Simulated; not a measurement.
Zinc-blende HgSe, treated with r²SCAN0 (plane waves, PAW).

Settings: plane-wave cutoff 520 eV, 8×8×8 k mesh, Fermi–Dirac smearing 0.01 eV, scalar-relativistic PAW data made under PBE.

Equation-of-state points:

```tsv
V (Å³/atom)	E − E_lowest (meV/atom)	P (GPa)
27.427	13.97	3.25
28.149	3.31	1.52
28.984	0.00	-0.20
29.593	2.85	-1.28
30.314	11.20	-2.40
```

**Question.** Estimate the bulk modulus from the pressures at 28.149 and 29.593 Å³/atom, and compare it with a fit to all energies.

**Answer.** B = −V dP/dV. Between V = 28.149 and 29.593 Å³/atom, dP/dV = (-1.28 − (1.52))/(29.593 − 28.149) = -1.94 GPa per Å³/atom; at the midpoint 28.871 Å³/atom this gives B ≈ 56.0 GPa. The third-order Birch–Murnaghan fit gives V0 = 28.880 Å³/atom, B0 = 55.7 GPa, B′ = 4.8, which lies within 1 % of that estimate.

Measured, for comparison: bulk modulus 50 GPa (temperature not stated, not corrected to a static lattice, our sources range from 48.5 to 51.6; as tabulated in Toher et al. (2017), arXiv:1611.05714); equilibrium volume per atom 28.16 Å³/atom (293 K, not corrected to a static lattice; as tabulated in Cardona et al. (2009), arXiv:0908.2634). Computed (rounded) less measured: bulk modulus +11 % (+8 % to +15 % over the range), equilibrium volume per atom +2.6 %.

Spin–orbit coupling is not included; it can shift volumes and moduli of such heavy elements.

Static lattice: no zero-point or thermal effects.

Cost on a shared machine: very roughly 30 core-minutes.
